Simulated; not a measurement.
bcc Rb, treated with PBE (plane waves, PAW).

Settings: plane-wave cutoff 520 eV, 14×14×14 k mesh, Fermi–Dirac smearing 0.05 eV, scalar-relativistic PAW data made under PBE.

Pressure at four volumes; x = ln(V/91.119 Å³). One pressure is withheld.

```csv
V (Å³/atom),x,P (GPa)
85.652,-0.0619,?
87.474,-0.0408,0.123
91.119,0.0000,0.000
96.586,0.0583,-0.145
```

Problem. Pass a parabola P(x) through the three rows shown, estimate the bulk modulus and its pressure derivative near zero pressure, and predict the withheld pressure.

Solution. Slopes between the rows: (0.000 − (0.123))/(0.0000 − (-0.0408)) = -3.01 and (-0.145 − (0.000))/(0.0583 − (0.0000)) = -2.49 GPa. Their difference over the span 0.0991 is c = 0.52/0.0991 = 5.2 GPa, so P(x) = 0.123 + (-3.01)(x − (-0.0408)) + 5.2 (x − (-0.0408))(x − (0.0000)). At the middle row B = −dP/dx = −[-3.01 + 5.2 × 0.0408] = 2.8 GPa, and B′ = dB/dP = 2c/B = 3.7. At x = -0.0619 the parabola gives 0.193 GPa; the run gives 0.194 GPa. The Birch–Murnaghan fit to the energies at all volumes has B0 = 2.8 GPa and B′ = 3.8.

Measured, for comparison: bulk modulus 2.9 GPa (corrected for temperature and zero-point phonon effects, sources range from 2.9 to 3.6; as tabulated in Levämäki et al. (2014), arXiv:1402.3671). Computed less measured: bulk modulus -3.4 % (-3.4 % to -22 % over the range).

The program is a first-principles code.
